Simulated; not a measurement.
**CH+ (singlet): correlated methods under varied settings at distance C1–H2 = 1.223 Å**

Aim: run CH+ (singlet) at one geometry under a spread of methods and options, and see what each costs and gives.

Computed with an electronic-structure code, Gaussian basis. Level: the settings change from run to run.

18 further runs of the same task are left out: 12 that didn't finish, 6 set aside as unsound or not needed.

### Step 1. What is computed

The geometry derives from a PBE0/def2-TZVP stationary point (not a proven minimum). One bond is set to the value named and the two fragments are kept rigid.

2 atoms, charge 1, spin multiplicity 1.

Atoms are counted from 1 here; the program's logs count them from 0.

Bond lengths: C1–H2 1.223 Å.

Geometry (Å):

```xyz
2
CH
C     0.0000    0.0000    0.0000
H     0.0000    0.0000    1.2230
```

### Step 2. NEVPT4(SD)(2,3)/6-31++G**

The input, in.yaml:

```yaml
crystal:
  periodic: [false, false, false]
  atoms:
    - {symbol: C, position_ang: [0.000000, 0.000000, 0.000000]}
    - {symbol: H, position_ang: [0.000000, 0.000000, 1.223000]}
basis:
  gaussian: {orbitals: "6-31++G**"}
total_charge: 1
correlation: {method: fic_nevpt4_sd, electrons: outside_noble_gas, active_space: {window: {electrons: 2, orbitals: 3}}}
```

Command:

```bash
$ dft run in.yaml --threads 1 --pin off --events-out ev --progress --plain --max-ram 2393MiB
```

The program printed:

```text
Functional definition: HF
  name "HF"
  cite "Fock, Z. Phys. 61, 126 (1930) doi:10.1007/BF01340294"
  parent pbe
  exchange = exact_x
  correlation = 0
226 factors; integrals over basis functions are off by at most 1.3e-3 eV
mean field evaluation 1: about -1030.9070 eV, gradient 6.3e0 eV
mean field evaluation 2: about -1030.9064 eV, gradient 6.3e0 eV
mean field evaluation 4: about -1031.0953 eV, gradient 2.8e-1 eV
mean field evaluation 8: about -1031.0958 eV, gradient 7.4e-4 eV
mean field -1031.09584702 eV, -37.8920734762 hartree, gradient 7.7e-7 eV, S^2 0.000000; 0 other end points of the search recorded, 0 dependent functions left out; unrestricted orbitals would lower it
reference -1031.09584702 eV, -37.8920734762 hartree; 3, 3 occupied and 22, 22 virtual orbitals, 226 factors
state -1032.34249392 eV, -37.9378869046 hartree
state -1032.34249392 eV, -37.9378869046 hartree; corrected -1033.87999492 eV, -37.9943890242 hartree
Total energy: -1033.87999492 eV, -37.9943890242 hartree
```

Wall time 0.15 s (1 thread of AMD EPYC 9R45, shared host).

From the report: 3 determinants; active occupations 1.88, 0.06, 0.06.

### Step 3. CCSDT on RHF/STO-3G

The input, in.yaml:

```yaml
crystal:
  periodic: [false, false, false]
  atoms:
    - {symbol: C, position_ang: [0.000000, 0.000000, 0.000000]}
    - {symbol: H, position_ang: [0.000000, 0.000000, 1.223000]}
basis:
  gaussian: {orbitals: STO-3G}
total_charge: 1
magnetization: {spin_polarized: false}
correlation: {method: ccsdt, electrons: all}
accuracy: high
scf: {omitted_lower_state_checks: [cluster_reference]}
```

Same command.

The program printed, shortened:

```text
Functional definition: HF
  name "HF"
  cite "Fock, Z. Phys. 61, 126 (1930) doi:10.1007/BF01340294"
  parent pbe
[...]
77 factors; integrals over basis functions are off by at most 5.0e-9 eV
[...]
mean field -1019.21606800 eV, -37.4554996496 hartree, gradient 2.9e-8 eV, S^2 0.000000; 0 other end points of the search recorded, 0 dependent functions left out; unrestricted orbitals would lower it
reference -1019.21606800 eV, -37.4554996496 hartree; 3, 3 occupied and 3, 3 virtual orbitals, 77 factors
second order -0.93414621 eV of doubles, -0.00000000 eV of singles
cycle   1  -1.33329639 eV  change   -4.0e-1 eV  update   6.7e-2
[...]
cycle  19  -1.71347290 eV  change   4.4e-10 eV  update  9.6e-11
Total energy: -1020.92954091 eV, -37.5184686174 hartree
Checks for a lower state left out: cluster_reference
```

It took 0.09 s on 1 thread of AMD EPYC 9R45, shared host.

From the report: correlation -1.7135 eV; T1 0.010; largest double amplitude 0.11.

### Step 4. CCSDT on RHF/cc-pVDZ

The input, in.yaml:

```yaml
crystal:
  periodic: [false, false, false]
  atoms:
    - {symbol: C, position_ang: [0.000000, 0.000000, 0.000000]}
    - {symbol: H, position_ang: [0.000000, 0.000000, 1.223000]}
basis:
  gaussian: {orbitals: cc-pVDZ, fitting: {mean_field: def2-universal-jkfit}}
total_charge: 1
magnetization: {spin_polarized: false}
correlation: {method: ccsdt, electrons: outside_noble_gas}
scf: {lower_state_search: full}
output: {forces: true}
```

Same command.

The program printed, shortened:

```text
Functional definition: HF
  name "HF"
  cite "Fock, Z. Phys. 61, 126 (1930) doi:10.1007/BF01340294"
  parent pbe
[...]
93 factors; integrals over basis functions are off by at most 3.9e-1 eV
[...]
mean field -1031.19298729 eV, -37.8956433151 hartree, gradient 6.6e-7 eV, S^2 0.000000; 0 other end points of the search recorded, 0 dependent functions left out; unrestricted orbitals would lower it
1 core orbitals not correlated: weight in the atoms' cores, before any rotation towards them, 1.000 or more for the frozen orbitals, at most 0.000 for the correlated occupied ones
reference -1031.19298729 eV, -37.8956433151 hartree; 2, 2 occupied and 16, 16 virtual orbitals, 93 factors
second order -1.90292863 eV of doubles, -0.00000000 eV of singles
cycle   1  -2.41896467 eV  change   -5.2e-1 eV  update   6.4e-2
[...]
cycle  13  -2.82772200 eV  change    1.5e-7 eV  update   7.9e-8
[...]
Total energy: -1034.02070929 eV, -37.9995601819 hartree
Atom 0 at     0.000000     0.000000     0.000000 Å, force    -0.000000    -0.000000     1.763715 eV/Å
Atom 1 at     0.000000     0.000000     1.223000 Å, force     0.000000     0.000000    -1.763715 eV/Å
Dipole moment:     0.000000    -0.000000     0.268864 e Å
```

Wall time 0.15 s (1 thread of AMD EPYC 9R45, shared host).

From the report: correlation -2.8277 eV; T1 0.013; largest double amplitude 0.10.

### Step 5. CASCI(2,3)/cc-pVDZ

The input, in.yaml:

```yaml
crystal:
  periodic: [false, false, false]
  atoms:
    - {symbol: C, position_ang: [0.000000, 0.000000, 0.000000]}
    - {symbol: H, position_ang: [0.000000, 0.000000, 1.223000]}
basis:
  gaussian: {orbitals: cc-pVDZ, point_charges: [{charge: -0.50, position_ang: [3.909, -0.169, 0.259]}]}
total_charge: 1
correlation: {active_space: {window: {electrons: 2, orbitals: 3}, fixed_orbitals: true, states: [{multiplicity: 1, weights: [1, 1, 1, 1]}], root: 1}}
```

Launched as before.

The program printed:

```text
Functional definition: HF
  name "HF"
  cite "Fock, Z. Phys. 61, 126 (1930) doi:10.1007/BF01340294"
  parent pbe
  exchange = exact_x
  correlation = 0
313 factors; integrals over basis functions are off by at most 1.4e-7 eV
mean field evaluation 1: about -1032.8381 eV, gradient 6.7e0 eV
mean field evaluation 2: about -1032.8377 eV, gradient 6.7e0 eV
mean field evaluation 4: about -1033.0485 eV, gradient 3.8e-1 eV
mean field evaluation 8: about -1033.0495 eV, gradient 2.5e-5 eV
mean field -1033.04954013 eV, -37.9638703735 hartree, gradient 1.1e-6 eV, S^2 0.000000; 0 other end points of the search recorded, 0 dependent functions left out
reference -1033.04954013 eV, -37.9638703735 hartree; 3, 3 occupied and 16, 16 virtual orbitals, 313 factors
state -1033.29849299 eV, -37.9730192224 hartree
state -1029.76523869 eV, -37.8431745221 hartree
state -1029.70361606 eV, -37.8409099322 hartree
state -1025.73721527 eV, -37.6951473916 hartree
Total energy: -1029.76523869 eV, -37.8431745221 hartree
```

Run time: 0.06 s. Hardware: 1 thread of AMD EPYC 9R45, shared host.

From the report: 9 determinants; active occupations (of the averaged states) 0.99, 0.52, 0.49.

### Step 6. FCI/6-31G

The input, in.yaml:

```yaml
crystal:
  periodic: [false, false, false]
  atoms:
    - {symbol: C, position_ang: [0.000000, 0.000000, 0.000000]}
    - {symbol: H, position_ang: [0.000000, 0.000000, 1.223000]}
basis:
  gaussian: {orbitals: 6-31G}
total_charge: 1
correlation: {method: fci, electrons: all}
```

Launched as before.

The program printed:

```text
Functional definition: HF
  name "HF"
  cite "Fock, Z. Phys. 61, 126 (1930) doi:10.1007/BF01340294"
  parent pbe
  exchange = exact_x
  correlation = 0
236 factors; integrals over basis functions are off by at most 1.2e-7 eV
mean field evaluation 1: about -1030.4910 eV, gradient 5.7e0 eV
mean field evaluation 2: about -1030.4893 eV, gradient 5.7e0 eV
mean field evaluation 4: about -1030.6411 eV, gradient 3.4e-1 eV
mean field evaluation 8: about -1030.6417 eV, gradient 1.2e-4 eV
mean field -1030.64171855 eV, -37.8753845627 hartree, gradient 2.4e-6 eV, S^2 0.000000; 0 other end points of the search recorded, 0 dependent functions left out; unrestricted orbitals would lower it
reference -1030.64171855 eV, -37.8753845627 hartree; 3, 3 occupied and 8, 8 virtual orbitals, 236 factors
state -1032.71477882 eV, -37.9515681225 hartree
Total energy: -1032.71477882 eV, -37.9515681225 hartree
```

Wall time 0.21 s (1 thread of AMD EPYC 9R45, shared host).

From the report: 7,057 determinants, symmetry A1.

### Step 7. BCCD(T) on RHF/def2-mTZVP

Edit in.yaml of step 6 so:

```diff
@@ -6,4 +6,5 @@
 basis:
-  gaussian: {orbitals: 6-31G}
+  gaussian: {orbitals: def2-mTZVP}
 total_charge: 1
-correlation: {method: fci, electrons: all}
+magnetization: {spin_polarized: false}
+correlation: {method: bccd_t, electrons: outside_noble_gas, diis_vectors: 12}
```

Same command.

The program printed, shortened:

```text
Functional definition: HF
  name "HF"
  cite "Fock, Z. Phys. 61, 126 (1930) doi:10.1007/BF01340294"
  parent pbe
[...]
210 factors; integrals over basis functions are off by at most 1.3e-3 eV
[...]
mean field -1031.24866905 eV, -37.8976895821 hartree, gradient 4.7e-7 eV, S^2 0.000000; 0 other end points of the search recorded, 0 dependent functions left out; unrestricted orbitals would lower it
1 core orbitals not correlated: weight in the atoms' cores, before any rotation towards them, 1.000 or more for the frozen orbitals, at most 0.000 for the correlated occupied ones
reference -1031.24866905 eV, -37.8976895821 hartree; 2, 2 occupied and 19, 19 virtual orbitals, 210 factors
second order -1.90351824 eV of doubles, -0.00000000 eV of singles
cycle   1  -2.38900572 eV  change   -4.9e-1 eV  update   6.1e-2
[...]
cycle   9  -2.72858009 eV  change    3.9e-6 eV  update   3.3e-6
perturbative correction -0.04648894 eV, -0.0017084371 hartree
Total energy: -1034.02373808 eV, -37.9996714879 hartree
```

Run time: 0.12 s. Hardware: 1 thread of AMD EPYC 9R45, shared host.

From the report: correlation -2.7751 eV; largest double amplitude 0.10.

### Step 8. CCSD/cc-pVQZ

The input, in.yaml:

```yaml
crystal:
  periodic: [false, false, false]
  atoms:
    - {symbol: C, position_ang: [0.000000, 0.000000, 0.000000]}
    - {symbol: H, position_ang: [0.000000, 0.000000, 1.223000]}
basis:
  gaussian: {orbitals: cc-pVQZ}
total_charge: 1
magnetization: {spin_polarized: false}
hamiltonian: {xc: {name: PBE}}
correlation: {method: ccsd, electrons: valence}
```

Launched as before.

The program printed, shortened:

```text
Functional definition: PBE
  name "PBE"
  cite "Perdew, Burke & Ernzerhof, Phys. Rev. Lett. 77, 3865 (1996) doi:10.1103/PhysRevLett.77.3865"
  parent pbe
[...]
496 factors; integrals over basis functions are off by at most 1.4e-3 eV
[...]
mean field -1034.72964789 eV, -38.0256131952 hartree, gradient 5.5e-8 eV, S^2 0.000000; 0 other end points of the search recorded, 0 dependent functions left out; unrestricted orbitals would lower it
1 core orbitals not correlated: weight in the atoms' cores, before any rotation towards them, 1.000 or more for the frozen orbitals, at most 0.000 for the correlated occupied ones
reference -1031.23118103 eV, -37.8970469093 hartree; 2, 2 occupied and 82, 82 virtual orbitals, 496 factors
second order -2.58030261 eV of doubles, -0.11557019 eV of singles
cycle   1  -3.10149586 eV  change   -4.1e-1 eV  update   5.7e-2
[...]
cycle  10  -3.41698382 eV  change   -1.6e-6 eV  update   1.9e-6
Total energy: -1034.64816485 eV, -38.0226187486 hartree
```

Run time: 0.45 s. Hardware: 1 thread of AMD EPYC 9R45, shared host.

From the report: correlation -3.4170 eV; T1 0.015; largest double amplitude 0.10. The orbitals are Kohn-Sham ones, so correlation energy and T1 don't compare with those on Hartree-Fock orbitals.

### Step 9. CASSCF(4,3)/aug-cc-pVDZ

The input, in.yaml:

```yaml
crystal:
  periodic: [false, false, false]
  atoms:
    - {symbol: C, position_ang: [0.000000, 0.000000, 0.000000]}
    - {symbol: H, position_ang: [0.000000, 0.000000, 1.223000]}
basis:
  gaussian: {orbitals: aug-cc-pVDZ}
total_charge: 1
correlation: {active_space: {window: {electrons: 4, orbitals: 3}, states: [{multiplicity: 1, weights: [1, 1, 1, 1]}], root: 1}}
accuracy: high
scf: {lower_state_search: off}
```

The command is unchanged.

The program printed, shortened:

```text
Functional definition: HF
  name "HF"
  cite "Fock, Z. Phys. 61, 126 (1930) doi:10.1007/BF01340294"
  parent pbe
[...]
524 factors; integrals over basis functions are off by at most 3.4e-9 eV
[...]
mean field -1031.21835989 eV, -37.8965757410 hartree, gradient 2.8e-8 eV, S^2 0.000000; 0 other end points of the search recorded, 0 dependent functions left out
reference -1031.21835989 eV, -37.8965757410 hartree; 3, 3 occupied and 29, 29 virtual orbitals, 524 factors
state -1031.63371670 eV, -37.9118398222 hartree
state -1028.45897025 eV, -37.7951700421 hartree
state -1024.54158619 eV, -37.6512088334 hartree
state -1016.52415642 eV, -37.3565737235 hartree
Total energy: -1028.45897025 eV, -37.7951700421 hartree
Checks for a lower state left out: stability, starts, cluster_reference, orbital_swaps, neighbouring_geometries, increment
```

It took 0.12 s on 1 thread of AMD EPYC 9R45, shared host.

From the report: 9 determinants; active occupations (of the averaged states) 1.73, 1.26, 1.01.

### Step 10. CCSD on UHF/cc-pVTZ

The input, in.yaml:

```yaml
crystal:
  periodic: [false, false, false]
  atoms:
    - {symbol: C, position_ang: [0.000000, 0.000000, 0.000000]}
    - {symbol: H, position_ang: [0.000000, 0.000000, 1.223000]}
basis:
  gaussian: {orbitals: cc-pVTZ}
total_charge: 1
magnetization: {spin_polarized: true, initial_magnetization: 0}
correlation: {method: ccsd, electrons: all}
```

Launched as before.

The program printed, shortened:

```text
Functional definition: HF
  name "HF"
  cite "Fock, Z. Phys. 61, 126 (1930) doi:10.1007/BF01340294"
  parent pbe
[...]
250 factors; integrals over basis functions are off by at most 1.1e-3 eV
[...]
mean field -1031.62937169 eV, -37.9116801462 hartree, gradient 9.2e-6 eV, S^2 0.525464; 5 other end points of the search recorded, 0 dependent functions left out
determinant -1031.62937169 eV, -37.9116801462 hartree, with singles and doubles -1034.71246987 eV, -38.0249819146 hartree
determinant -1030.21620380 eV, -37.8597471841 hartree, with singles and doubles -1033.08943666 eV, -37.9653365439 hartree
determinant -1031.35984147 eV, -37.9017750934 hartree, with singles and doubles -1034.84835000 eV, -38.0299754172 hartree
reference -1031.62937169 eV, -37.9116801462 hartree; 3, 3 occupied and 41, 41 virtual orbitals, 250 factors
second order -2.19317162 eV of doubles, -0.00000000 eV of singles
cycle   1  -3.03464783 eV  change   -3.4e-1 eV  update   2.7e-2
[...]
cycle  14  -3.14238920 eV  change   -2.8e-6 eV  update   6.0e-6
Total energy: -1034.77176089 eV, -38.0271608192 hartree
```

It took 0.33 s on 1 thread of AMD EPYC 9R45, shared host.

From the report: ⟨S²⟩ of the determinant 0.525 (pure singlet: 0.00); correlation -3.1424 eV; T1 0.140; largest double amplitude 0.12. The determinant is far from a pure spin state, so its energy mixes those of several spin states (harmless only where they are near-degenerate, as at dissociation).

### Step 11. The runs in one table

Where basis and cores are those of an earlier FCI/cc-pVQZ run (-1034.7641 eV), and the state is the same kind, the miss against it is given.

```
                                                                   level         correlated  functions  energy (eV)  from FCI (meV)    time
                                               NEVPT4(SD)(2,3)/6-31++G**  outside noble gas         25   -1033.8800                  0.15 s
                                                     CCSDT on RHF/STO-3G                all          6   -1020.9295                  0.09 s
                                                    CCSDT on RHF/cc-pVDZ  outside noble gas         19   -1034.0207                  0.15 s
CASCI(2,3)/cc-pVDZ (excited root 1 of an average, beside a point charge)                            19   -1029.7652                  0.06 s
                                                               FCI/6-31G                all         11   -1032.7148                  0.21 s
                                               BCCD(T) on RHF/def2-mTZVP  outside noble gas         22   -1034.0237                  0.12 s
                                          CCSD/cc-pVQZ (on PBE orbitals)            valence         85   -1034.6482           115.9  0.45 s
                  CASSCF(4,3)/aug-cc-pVDZ (excited root 1 of an average)                            32   -1028.4590                  0.12 s
                                                     CCSD on UHF/cc-pVTZ                all         44   -1034.7718                  0.33 s
```

### Step 12. Summary of results

| quantity | value |
| --- | --- |
| runs | 9 |
| quickest | CASCI(2,3)/cc-pVDZ (excited root 1 of an average, beside a point charge), 0.06 s |
| slowest | CCSD/cc-pVQZ (on PBE orbitals), 0.45 s |

**Reading.** Total energies in different bases, with other cores or another treatment of relativity can't be set against each other. CCSD/cc-pVQZ (on PBE orbitals) took 8 times as long as CASCI(2,3)/cc-pVDZ (excited root 1 of an average, beside a point charge); the jobs differ in more than the method. Cores frozen from Kohn-Sham orbitals shift the total energy.
